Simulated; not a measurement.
# AlCF (singlet): from Hartree-Fock to the top rungs, cc-pVDZ

Aim: climb from Hartree-Fock through coupled cluster for AlCF (singlet) at one geometry and basis, and see what each rung misses.

Method: cc-pVDZ, core rule «outside noble gas», up to 7 orbitals frozen; program: unnamed code, Gaussian basis.

Plan: UHF; CCSD(T) on RHF; CCSD(T) on UHF; BCCD(T) on RHF; CISD; CCSDT(Q) on RHF; CCSDT(Q) on UHF.

30 further runs of the same task are left out: 6 for a known fault of the program, 11 that didn't finish, 13 set aside as unsound or not needed. Runs told in other sessions of the task aren't counted.

### Step 1. What is computed

The geometry is a PBE0/def2-TZVP stationary point (not a proven minimum).

3 atoms, charge 0, spin multiplicity 1.

Atoms are counted from 1 here; the program's logs count them from 0.

Bond lengths: C1–Al2 1.936 Å, Al2–F3 1.644 Å. Angles: C1–Al2–F3 180.0°.

In the tables R marks a restricted determinant and U an unrestricted one; energies count from the table's Hartree-Fock row.

### Step 2. UHF

Input file in.yaml:

```yaml
crystal:
  periodic: [false, false, false]
  atoms:
    - {symbol: C, position_ang: [0.000000, 0.000000, 1.838500]}
    - {symbol: Al, position_ang: [0.000000, 0.000000, -0.097400]}
    - {symbol: F, position_ang: [0.000000, 0.000000, -1.741100]}
basis:
  gaussian: {orbitals: cc-pVDZ}
magnetization: {spin_polarized: true, initial_magnetization: 0}
hamiltonian: {xc: hf}
output: {orbitals: {seedname: orbitals}}
```

Command:

```bash
$ dft run in.yaml --threads 1 --pin off --events-out ev --progress --plain --max-ram 2393MiB
```

What it wrote:

```text
Functional definition: HF
  name "HF"
  cite "Fock, Z. Phys. 61, 126 (1930) doi:10.1007/BF01340294"
  parent pbe
  exchange = exact_x
  correlation = 0
442 factors; integrals over basis functions are off by at most 6.9e-4 eV
mean field evaluation 1: about -10312.8740 eV, gradient 2.0e1 eV
mean field evaluation 2: about -10312.8773 eV, gradient 2.0e1 eV
mean field evaluation 4: about -10314.5049 eV, gradient 1.1e0 eV
mean field evaluation 8: about -10314.5442 eV, gradient 1.9e-1 eV
mean field evaluation 16: about -10314.6544 eV, gradient 7.3e-1 eV
mean field evaluation 32: about -10315.8521 eV, gradient 1.2e-5 eV
mean field evaluation 64: about -10314.5991 eV, gradient 6.2e-2 eV
mean field evaluation 96: about -10315.8264 eV, gradient 8.4e-1 eV
mean field evaluation 128: about -10315.7480 eV, gradient 6.3e-1 eV
mean field evaluation 160: about -10314.0460 eV, gradient 4.8e-1 eV
mean field evaluation 192: about -10314.0973 eV, gradient 2.1e-1 eV
mean field evaluation 224: about -10313.7920 eV, gradient 2.3e0 eV
mean field evaluation 256: about -10307.6945 eV, gradient 1.0e1 eV
mean field -10315.85210511 eV, -379.1005725271 hartree, gradient 1.2e-5 eV, S^2 1.177488; 10 other end points of the search recorded, 0 dependent functions left out
reference -10315.85210511 eV, -379.1005725271 hartree; 14, 14 occupied and 32, 32 virtual orbitals, 442 factors
Total energy: -10315.85210511 eV, -379.1005725271 hartree
```

Run time: 2.1 s. Hardware: 1 thread of Arm Neoverse V2, shared host.

From the report: ⟨S²⟩ of the determinant 1.177 (pure singlet: 0.00). The determinant of HF (⟨S²⟩ 1.18) is far from a pure spin state, so its energy mixes those of several spin states; that is harmless only where they are near-degenerate.

The unrestricted solution breaks the spin symmetry, so the restricted determinant is unstable here.

### Step 3. CCSD(T) on RHF

in.yaml: that of step 2 with these lines changed.

```diff
@@ -8,4 +8,3 @@
   gaussian: {orbitals: cc-pVDZ}
-magnetization: {spin_polarized: true, initial_magnetization: 0}
-hamiltonian: {xc: hf}
-output: {orbitals: {seedname: orbitals}}
+magnetization: {spin_polarized: false}
+correlation: {method: ccsd_t, electrons: outside_noble_gas}
```

Launched as before.

What it wrote, shortened:

```text
Functional definition: HF
  name "HF"
  cite "Fock, Z. Phys. 61, 126 (1930) doi:10.1007/BF01340294"
  parent pbe
[...]
442 factors; integrals over basis functions are off by at most 6.9e-4 eV
[...]
mean field -10314.54639543 eV, -379.0525885813 hartree, gradient 2.5e-6 eV, S^2 0.000000; 3 other end points of the search recorded, 0 dependent functions left out; unrestricted orbitals would lower it
[...]
unrestricted determinant -10315.85210511 eV, -379.1005725271 hartree, S^2 1.1775
7 core orbitals not correlated: weight in the atoms' cores, before any rotation towards them, 1.000 or more for the frozen orbitals, at most 0.000 for the correlated occupied ones
reference -10314.54639543 eV, -379.0525885813 hartree; 7, 7 occupied and 32, 32 virtual orbitals, 442 factors
second order -9.38212224 eV of doubles, -0.00000000 eV of singles
cycle   1  -9.61775943 eV  change   -2.4e-1 eV  update   1.1e-1
[...]
cycle  15  -10.13574045 eV  change   -4.8e-6 eV  update   8.3e-6
perturbative correction -0.34819971 eV, -0.0127961032 hartree
Total energy: -10325.03033558 eV, -379.4378662756 hartree
```

It took 2.5 s on 1 thread of Arm Neoverse V2, shared host.

From the report: correlation -10.4839 eV; T1 0.024; largest double amplitude 0.10.

### Step 4. CCSD(T) on UHF

in.yaml: that of step 3 with these lines changed.

```diff
@@ -8,3 +8,3 @@
   gaussian: {orbitals: cc-pVDZ}
-magnetization: {spin_polarized: false}
+magnetization: {spin_polarized: true, initial_magnetization: 0}
 correlation: {method: ccsd_t, electrons: outside_noble_gas}
```

Same command.

What it wrote, shortened:

```text
Functional definition: HF
  name "HF"
  cite "Fock, Z. Phys. 61, 126 (1930) doi:10.1007/BF01340294"
  parent pbe
[...]
442 factors; integrals over basis functions are off by at most 6.9e-4 eV
[...]
mean field -10315.85210511 eV, -379.1005725271 hartree, gradient 1.8e-6 eV, S^2 1.177486; 28 other end points of the search recorded, 0 dependent functions left out
determinant -10315.85210511 eV, -379.1005725271 hartree, with singles and doubles -10325.39546448 eV, -379.4512845152 hartree
determinant -10314.59979276 eV, -379.0545508970 hartree, with singles and doubles -10324.64507256 eV, -379.4237081210 hartree
determinant -10314.54639543 eV, -379.0525885813 hartree, with singles and doubles -10324.67323495 eV, -379.4247430697 hartree
determinant -10314.10057832 eV, -379.0362051048 hartree, with singles and doubles -10323.63529887 eV, -379.3865996223 hartree
[...]
determinant -10315.85210511 eV, -379.1005725271 hartree, with singles and doubles -10325.44040295 eV, -379.4529359735 hartree
determinant -10315.83532200 eV, -379.0999557590 hartree, with singles and doubles -10325.44820742 eV, -379.4532227826 hartree
[...]
7 core orbitals not correlated: weight in the atoms' cores, before any rotation towards them, 1.000 or more for the frozen orbitals, at most 0.000 for the correlated occupied ones
reference -10315.83532199 eV, -379.0999557589 hartree; 7, 7 occupied and 32, 32 virtual orbitals, 442 factors
second order -8.88671421 eV of doubles, -0.00000000 eV of singles
cycle   1  -9.61288140 eV  change    4.0e-6 eV  update   3.8e-5
cycle   2  -9.61287937 eV  change    2.0e-6 eV  update   1.2e-5
perturbative correction -0.36958917 eV, -0.0135821517 hartree
WARN: the results are in doubt because among natural orbitals full CI differs from the method by +0.916 eV
Total energy: -10325.81779053 eV, -379.4668047114 hartree
In doubt: among natural orbitals full CI differs from the method by +0.916 eV
```

It took 14 s on 1 thread of Arm Neoverse V2, shared host.

From the report: ⟨S²⟩ of the determinant 1.010 (pure singlet: 0.00); correlation -9.9825 eV; T1 0.025; largest double amplitude 0.11. The determinant of CCSD(T) (⟨S²⟩ 1.01) is far from a pure spin state, so its energy mixes those of several spin states; high orders of coupled cluster remove much of that, low ones don't. Mind the lines of doubt at the end of the log.

### Step 5. BCCD(T) on RHF

in.yaml: that of step 4 with these lines changed.

```diff
@@ -8,3 +8,3 @@
   gaussian: {orbitals: cc-pVDZ}
-magnetization: {spin_polarized: true, initial_magnetization: 0}
-correlation: {method: ccsd_t, electrons: outside_noble_gas}
+magnetization: {spin_polarized: false}
+correlation: {method: bccd_t, electrons: outside_noble_gas}
```

Launched as before.

What it wrote, shortened:

```text
Functional definition: HF
  name "HF"
  cite "Fock, Z. Phys. 61, 126 (1930) doi:10.1007/BF01340294"
  parent pbe
[...]
442 factors; integrals over basis functions are off by at most 6.9e-4 eV
[...]
mean field -10314.54639543 eV, -379.0525885813 hartree, gradient 2.5e-6 eV, S^2 0.000000; 3 other end points of the search recorded, 0 dependent functions left out; unrestricted orbitals would lower it
[...]
unrestricted determinant -10315.85210511 eV, -379.1005725271 hartree, S^2 1.1775
7 core orbitals not correlated: weight in the atoms' cores, before any rotation towards them, 1.000 or more for the frozen orbitals, at most 0.000 for the correlated occupied ones
reference -10314.54639543 eV, -379.0525885813 hartree; 7, 7 occupied and 32, 32 virtual orbitals, 442 factors
second order -9.38212224 eV of doubles, -0.00000000 eV of singles
cycle   1  -9.62898422 eV  change   -2.5e-1 eV  update   1.1e-1
[...]
cycle  15  -10.09339095 eV  change    5.1e-6 eV  update   8.1e-6
perturbative correction -0.39078227 eV, -0.0143609836 hartree
Total energy: -10325.03056865 eV, -379.4378748407 hartree
```

Run time: 2.6 s. Hardware: 1 thread of Arm Neoverse V2, shared host.

From the report: correlation -10.4842 eV; largest double amplitude 0.11.

### Step 6. CISD

in.yaml: that of step 5 with these lines changed.

```diff
@@ -8,3 +8,2 @@
   gaussian: {orbitals: cc-pVDZ}
-magnetization: {spin_polarized: false}
-correlation: {method: bccd_t, electrons: outside_noble_gas}
+correlation: {active_space: {ras: {orbitals: [7, 0, 32], electrons: 14, max_holes: 2, max_particles: 2}, fixed_orbitals: true}}
```

Same command.

What it wrote:

```text
Functional definition: HF
  name "HF"
  cite "Fock, Z. Phys. 61, 126 (1930) doi:10.1007/BF01340294"
  parent pbe
  exchange = exact_x
  correlation = 0
442 factors; integrals over basis functions are off by at most 6.9e-4 eV
mean field evaluation 1: about -10312.8740 eV, gradient 2.8e1 eV
mean field evaluation 2: about -10312.8773 eV, gradient 2.8e1 eV
mean field evaluation 4: about -10314.5049 eV, gradient 1.5e0 eV
mean field evaluation 8: about -10314.5442 eV, gradient 2.7e-1 eV
mean field evaluation 16: about -10288.1872 eV, gradient 4.6e1 eV
mean field evaluation 32: about -10314.5449 eV, gradient 4.5e-1 eV
mean field evaluation 64: about -10310.6177 eV, gradient 1.2e1 eV
mean field -10314.54639543 eV, -379.0525885813 hartree, gradient 2.5e-6 eV, S^2 0.000000; 3 other end points of the search recorded, 0 dependent functions left out
reference -10314.54639543 eV, -379.0525885813 hartree; 14, 14 occupied and 32, 32 virtual orbitals, 442 factors
state -10323.57409387 eV, -379.3843503799 hartree
Total energy: -10323.57409387 eV, -379.3843503799 hartree
```

Wall time 1.4 s (1 thread of Arm Neoverse V2, shared host).

From the report: 19,061 determinants.

### Step 7. CCSDT(Q) on RHF

in.yaml: that of step 6 with these lines changed.

```diff
@@ -8,2 +8,3 @@
   gaussian: {orbitals: cc-pVDZ}
-correlation: {active_space: {ras: {orbitals: [7, 0, 32], electrons: 14, max_holes: 2, max_particles: 2}, fixed_orbitals: true}}
+magnetization: {spin_polarized: false}
+correlation: {method: ccsdt_q, electrons: outside_noble_gas}
```

Launched as before.

What it wrote, shortened:

```text
Functional definition: HF
  name "HF"
  cite "Fock, Z. Phys. 61, 126 (1930) doi:10.1007/BF01340294"
  parent pbe
[...]
807 factors; integrals over basis functions are off by at most 2.1e-7 eV
[...]
mean field -10314.54655582 eV, -379.0525944756 hartree, gradient 2.8e-6 eV, S^2 0.000000; 3 other end points of the search recorded, 0 dependent functions left out; unrestricted orbitals would lower it
[...]
unrestricted determinant -10315.85227103 eV, -379.1005786245 hartree, S^2 1.1775
7 core orbitals not correlated: weight in the atoms' cores, before any rotation towards them, 1.000 or more for the frozen orbitals, at most 0.000 for the correlated occupied ones
reference -10314.54655582 eV, -379.0525944756 hartree; 7, 7 occupied and 32, 32 virtual orbitals, 807 factors
second order -9.38217270 eV of doubles, -0.00000000 eV of singles
cycle   1  -9.61778643 eV  change   -2.4e-1 eV  update   1.3e-1
[...]
cycle  34  -10.60296176 eV  change    1.2e-6 eV  update   1.3e-6
perturbative correction -0.11509367 eV, -0.0042296142 hartree
WARN: these amplitudes may be one of several solutions (largest doubles amplitude 0.52, level shift 0.00 eV)
Total energy: -10325.26461124 eV, -379.4464757474 hartree
```

It took 14 s on 1 thread of Arm Neoverse V2, shared host.

From the report: correlation -10.7181 eV; T1 0.024; largest double amplitude 0.52. The report flags that the cluster equations may have other roots.

### Step 8. CCSDT(Q) on UHF

in.yaml: that of step 7 with these lines changed.

```diff
@@ -8,3 +8,3 @@
   gaussian: {orbitals: cc-pVDZ}
-magnetization: {spin_polarized: false}
+magnetization: {spin_polarized: true, initial_magnetization: 0}
 correlation: {method: ccsdt_q, electrons: outside_noble_gas}
```

Same command.

What it wrote, shortened:

```text
Functional definition: HF
  name "HF"
  cite "Fock, Z. Phys. 61, 126 (1930) doi:10.1007/BF01340294"
  parent pbe
[...]
807 factors; integrals over basis functions are off by at most 2.1e-7 eV
[...]
mean field -10315.85227103 eV, -379.1005786245 hartree, gradient 1.9e-6 eV, S^2 1.177499; 26 other end points of the search recorded, 0 dependent functions left out
determinant -10315.85227103 eV, -379.1005786245 hartree, with singles and doubles -10325.39565036 eV, -379.4512913461 hartree
determinant -10314.59996102 eV, -379.0545570804 hartree, with singles and doubles -10324.64526122 eV, -379.4237150538 hartree
determinant -10314.54655582 eV, -379.0525944756 hartree, with singles and doubles -10324.67342504 eV, -379.4247500552 hartree
determinant -10314.10075673 eV, -379.0362116611 hartree, with singles and doubles -10323.63548613 eV, -379.3866065039 hartree
[...]
determinant -10315.85227103 eV, -379.1005786245 hartree, with singles and doubles -10325.44058918 eV, -379.4529428175 hartree
determinant -10315.83548519 eV, -379.0999617562 hartree, with singles and doubles -10325.44839465 eV, -379.4532296630 hartree
7 core orbitals not correlated: weight in the atoms' cores, before any rotation towards them, 1.000 or more for the frozen orbitals, at most 0.000 for the correlated occupied ones
reference -10315.83548518 eV, -379.0999617561 hartree; 7, 7 occupied and 32, 32 virtual orbitals, 807 factors
second order -8.88674881 eV of doubles, -0.00000000 eV of singles
cycle   1  -9.12672947 eV  change   -2.4e-1 eV  update   1.2e-1
[...]
cycle  32  -10.27797216 eV  change   -4.4e-8 eV  update   4.1e-7
perturbative correction -0.13009347 eV, -0.0047808469 hartree
WARN: the results are in doubt because among natural orbitals full CI differs from the method by +1.075 eV
Total energy: -10326.24355082 eV, -379.4824511133 hartree
In doubt: among natural orbitals full CI differs from the method by +1.075 eV
```

It took 56 s on 1 thread of Arm Neoverse V2, shared host; peak memory 0.51 GiB.

From the report: ⟨S²⟩ of the determinant 1.010 (pure singlet: 0.00); correlation -10.4081 eV; T1 0.023; largest double amplitude 0.46. The determinant of CCSDT(Q) (⟨S²⟩ 1.01) is far from a pure spin state, so its energy mixes those of several spin states; high orders of coupled cluster remove much of that, low ones don't. The program marks this result as in doubt; its last lines say why.

### Step 9. All levels against the top one

No level here is safe as a reference; RCCSDT(Q) serves as a yardstick only. Rows without a time are mean-field rows or come out of runs for another level: lower rungs of the coupled-cluster runs, or the Hartree-Fock search.

Differences are taken before rounding.

```
   method  energy from the lowest RHF (meV)  from RCCSDT(Q) (meV)   time
      RHF                               0.0              +10718.2       
      UHF                           -1305.7               +9412.5  2.1 s
     RMP2                           -9382.1               +1336.1       
     UMP2                          -10175.6                +542.6       
     CISD                           -9027.7               +1690.5  1.4 s
    RCCSD                          -10135.7                +582.5       
    UCCSD                          -10901.8                -183.6       
 RCCSD(T)                          -10483.9                +234.3  2.5 s
 UCCSD(T)                          -11271.4                -553.2   14 s
  BCCD(T)                          -10484.2                +234.0  2.6 s
   RCCSDT                          -10603.1                +115.1       
   UCCSDT                          -11567.1                -848.8       
RCCSDT(Q)                          -10718.2                     0   14 s
UCCSDT(Q)                          -11697.2                -978.9   56 s
```

Among the levels timed on like hardware and quicker than the yardstick, those that no quicker one beats, quickest first: CISD (1.4 s, +1690.5 meV); RCCSD(T) (2.5 s, +234.3 meV); BCCD(T) (2.6 s, +234.0 meV).

The program flags UCCSD(T), RCCSDT(Q), UCCSDT(Q) as in doubt (see the logs), so the zero of the table is itself unsure.

With the free atoms at the same levels and basis (separate runs), the atomisation energy is 6.432 eV at RCCSDT(Q), 6.222 eV at RCCSD(T), 7.009 eV at UCCSD(T), 3.192 eV at RHF.

### Step 10. Results

| quantity | value |
| --- | --- |
| RCCSDT(Q) from the RHF energy | -10.7182 eV |
| RMP2 from RCCSDT(Q) | +1336.1 meV |
| UMP2 from RCCSDT(Q) | +542.6 meV |
| RCCSD from RCCSDT(Q) | +582.5 meV |
| RCCSD(T) from RCCSDT(Q) | +234.3 meV |
| UCCSD(T) from RCCSDT(Q) | -553.2 meV |
| UCCSDT(Q) from RCCSDT(Q) | -978.9 meV |
| T1 diagnostic | 0.024 |

**Reading.** RCCSD(T) lands +234.3 meV from the yardstick (2.2 % of the correlation energy). Coupled cluster took another determinant than the lowest Hartree-Fock one. Warnings: restricted reference is unstable; spin contamination; coupled cluster took another determinant than the lowest; large T1 diagnostic.

The restricted and unrestricted ladders end 0.98 eV apart at CCSDT(Q), which points to two states or an unsound top rung; rows of one don't measure the error of the other.
